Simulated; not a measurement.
Task: BaZrO3 (cubic perovskite, Pm-3m) is relaxed with PBEsol (plane waves, PAW). What lattice parameters of the conventional cell result?

Result: a = 4.181 Å.

Task: Is it a metal or does it have a gap at this level?

Result: A gap of 3.17 eV, indirect.

Measured, for comparison: gap (eV) 5.30 [optical gap; temperature not stated; as given in Woong-Jhae Lee, Hyung Joon Kim, Jeonghun Kang et al., Annual Review of Materials Research (2017), arXiv:1707.09778] against 3.17; a (Å) 4.191 [temperature not stated; as given in arXiv:1010.1170] against 4.181. The calculation is for a static lattice.

The cell was relaxed with PBEsol under the symmetry of its start. No spin polarisation was allowed. Spin–orbit coupling is left out.

Potentials: the later of the program's two PAW sets.
